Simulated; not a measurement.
A run. Input:

Input:
```yaml
crystal:
  lattice:
    - [4.3176888858, 0.0, 0.0]
    - [-2.1588444429, 3.7392282608, 0.0]
    - [0.0, 0.0, 5.9572580501]
  atoms:
    - { symbol: Te, position: [0.2838018304, 0.0, 0.3333333333] }
    - { symbol: Te, position: [0.0, 0.2838018304, 0.6666666667] }
    - { symbol: Te, position: [0.7161981696, 0.7161981696, 0.0] }
kpoints:
  mp_grid: { grid: [11, 11, 7] }
  band_path:
    path:
      - [[0.0, 0.0, 0.0], [0.5, 0.0, 0.0], [0.3333333333, 0.3333333333, 0.0], [0.0, 0.0, 0.0], [0.0, 0.0, 0.5], [0.5, 0.0, 0.5], [0.3333333333, 0.3333333333, 0.5], [0.0, 0.0, 0.5]]  # Γ-M-K-Γ-A-L-H-A
      - [[0.5, 0.0, 0.5], [0.5, 0.0, 0.0]]  # L-M
      - [[0.3333333333, 0.3333333333, 0.5], [0.3333333333, 0.3333333333, 0.0]]  # H-K
    npoints: 12
basis: { xc_grid: 2 }
hamiltonian:
  xc: pbesol
  pseudopotentials: { paw: { folder: ./paw }, kind: paw }
scf:
  n_extra_bands: 8
  convergence: { dr2_threshold: 0.0000000001 }
  occupations: { method: gaussian, width: 0.05 }
checkpoint: { write: metal.run }
output:
  forces: true
  stress: true
  eigenvalues: true
  cutoff_correction: 700 eV
  dos:
    e_range: [-15.0, 12.0]
    de: 0.05
    nscf_kmesh: { grid: [17, 17, 11] }
    projected: { site_lists: { cell: [Te] } }
```

Output (shortened):

```
Pseudopotential: Te, paw, valence charge 16
Functional definition: PBEsol
Crystal: 3 atoms, lattice volume = 96.179 Å³
Basis set: ecut = 420 eV, 1897 PW (Γ), exchange–correlation on 60×60×80 points (8 copies of the dense FFT grid, shifted against one another)
Bands: 32, of which v1, the nominal top of the filled ones, is band 24 counted from 1 (23 counted from 0)
Symmetry: 6 space group operations
Space group: P3121 (ITA 152), of the structure as read, at distance tolerance 4.6e-5 Å
k-points: 94 of 847 (time reversal used)
SCF iter   1: F=—  HF=-20704.829332 eV  |F-HF|=—  |Δ(HF+E_count)|=         —  Δρ=1.43e-2  dr2=1.42e-1  ethr=3.10e-3  ⟨swp⟩=10.4  Hψ=17369  notcnv=0  defer=26
preconditioner: auto → Resta (q_TF=auto, 2.430 Å⁻¹)
SCF iter   2: F=—  HF=-20704.809489 eV  |F-HF|=—  |Δ(HF+E_count)|=   1.98e-2  Δρ=8.09e-3  dr2=4.46e-2  ethr=2.97e-4  ⟨swp⟩=2.0  Hψ=4182  notcnv=0  defer=304
SCF iter   3: F=—  HF=-20704.802812 eV  |F-HF|=—  |Δ(HF+E_count)|=   6.68e-3  Δρ=6.71e-4  dr2=3.61e-4  ethr=9.29e-5  ⟨swp⟩=3.0  Hψ=4257  notcnv=0  defer=304
SCF iter   4: F=—  HF=-20704.802850 eV  |F-HF|=—  |Δ(HF+E_count)|=   3.73e-5  Δρ=2.10e-4  dr2=4.11e-5  ethr=7.53e-7  ⟨swp⟩=2.0  Hψ=4960  notcnv=0  defer=304
SCF iter   5: F=—  HF=-20704.802867 eV  |F-HF|=—  |Δ(HF+E_count)|=   1.72e-5  Δρ=7.37e-5  dr2=6.84e-6  ethr=8.55e-8  ⟨swp⟩=2.9  Hψ=5053  notcnv=0  defer=304
SCF iter   6: F=—  HF=-20704.802869 eV  |F-HF|=—  |Δ(HF+E_count)|=   2.67e-6  Δρ=1.36e-5  dr2=2.14e-7  ethr=1.42e-8  ⟨swp⟩=2.0  Hψ=3550  notcnv=0  defer=304
SCF iter   7: F=—  HF=-20704.802872 eV  |F-HF|=—  |Δ(HF+E_count)|=   2.36e-6  Δρ=1.78e-6  dr2=2.82e-9  ethr=4.47e-10  ⟨swp⟩=2.0  Hψ=3547  notcnv=0  defer=304
SCF iter   8: F=—  HF=-20704.802872 eV  |F-HF|=—  |Δ(HF+E_count)|=   4.89e-9  Δρ=4.58e-7  dr2=1.63e-10  ethr=5.87e-12  ⟨swp⟩=3.0  Hψ=5062  notcnv=0  defer=304
SCF iter   9: F=-20704.802872 eV  HF=-20704.802872 eV  |F-HF|=1.09e-11  |Δ(HF+E_count)|=  8.73e-11  Δρ=1.23e-7  dr2=1.11e-11  ethr=1.00e-12  ⟨swp⟩=13.2  Hψ=16857  notcnv=0
SCF 1 converged in 9 iterations: F = -20704.802872 eV  dr2 = 1.11e-11
NSCF: frozen V_eff on 111 k-points
NSCF: frozen V_eff on 318 k-points
SCF converged after 9 iterations
Free energy (F): -20704.802872 eV
Harris-Foulkes:  -20704.802872 eV  (|F-HF|=1.09e-11)
Internal energy: -20704.802872 eV  (E = F + TS)
E sigma→0 (E₀):  -20704.802872 eV
Estimated correction to a cutoff of 700 eV: -0.004375 eV
Fermi energy:    9.584151 eV
--- Per-component energies (eV) ---
  E_band       = -766.322686
  E_kinetic    = 516.762899
  E_local      = -4730.850521  (includes V_loc(G=0)·N_el)
  E_nonlocal   = 200.691420
  E_hartree    = 2365.252817
  E_xc         = -366.002348
  E_vxc        = -307.258521  (∫ρ·V_xc dr)
  E_paw        = -13773.518309  (= ΣΔE_a)
  E_vpaw       = -1176.173692  (= ΣTr[D̂ρ^β])
  E_aug_tail   = 0.000249  (compensation charges beyond the density's cutoff)
  E_ewald      = -4918.263513
  E_core_change = 1.124434  (= ΣΔE_core)
  E_smearing   =  0.000000  (= −TS)
  E_closure    = 0.000000  (closes the sum)
  Σ components = -20704.802872   (vs F -20704.802872, Δ=0.00e0)
  [band-id]    e_kinetic+e_local+e_nonlocal+2·e_hartree+e_vxc+e_vpaw+e_augmentation_tail = -766.322531   (vs E_band -766.322686, Δ=1.54e-4)
--- Forces (eV/Å), atoms counted from 1 ---
  atom   1  Te     0.00321731     0.00000000     0.00000000
  atom   2  Te    -0.00160866     0.00278628     0.00000000
  atom   3  Te    -0.00160866    -0.00278628     0.00000000
  max |Σ_I F_I| component: 1.85e-17 eV/Å
--- Stress (GPa, compression-positive) ---
       -0.008655       0.000000       0.000000
        0.000000      -0.008655       0.000000
        0.000000       0.000000      -0.014610
  P = ⅓ Tr σ = -0.0106 GPa (-0.106 kbar)
--- Band table (eV; the first three rows and the last of 94) ---
  k-point 0: bands = ["-27.8955", "-27.8955", "-27.8524", "-27.8524", "-27.8518", "-27.7886", "-27.7384", "-27.7384", "-27.7378", "-27.7124", "-27.7059", "-27.7059", "-27.6839", "-27.6717", "-27.6717", "-4.3961", "-1.0096", "-1.0096", "6.5789", "6.9173", …
  k-point 1: bands = ["-27.9038", "-27.8851", "-27.8563", "-27.8524", "-27.8472", "-27.7927", "-27.7398", "-27.7380", "-27.7365", "-27.7120", "-27.7062", "-27.7061", "-27.6819", "-27.6749", "-27.6690", "-4.3215", "-1.8410", "-0.1444", "6.4715", "6.6110", …
  k-point 2: bands = ["-27.9095", "-27.8740", "-27.8591", "-27.8544", "-27.8402", "-27.8035", "-27.7404", "-27.7387", "-27.7346", "-27.7110", "-27.7069", "-27.7069", "-27.6778", "-27.6772", "-27.6679", "-4.0985", "-2.5883", "0.6558", "5.9104", "6.6966", …
  k-point 93: bands = ["-27.9106", "-27.8612", "-27.8569", "-27.8552", "-27.8269", "-27.8144", "-27.7428", "-27.7411", "-27.7296", "-27.7145", "-27.7063", "-27.7050", "-27.6931", "-27.6853", "-27.6550", "-2.4206", "-2.1350", "-0.9969", "3.8987", "4.2030", …
```

Cost: very roughly 120 core-seconds on shared cores.

Space group P3_121 (trigonal Se type). Symmetry was held in the PBEsol relaxation. A crystal of weakly bound chains computed without a dispersion correction: the cell and the soft elastic constants depend strongly on that. The measured gap is 0.33 eV (compiled measured gap; kind and temperature not stated; temperature not stated; as given in Manish Kothakonda, Aaron D. Kaplan, Eric B. Isaacs et al., ACS Materials Au (2022), arXiv:2208.02841), which this level misses. Spin–orbit coupling is left out wherever it is not named.

Potentials: the earlier of the program's two PAW sets. The files were generated under PBE; for other functionals the program regenerates the frozen cores, and for LDA and PBEsol the local potential too.

The program is a plane-wave DFT code.
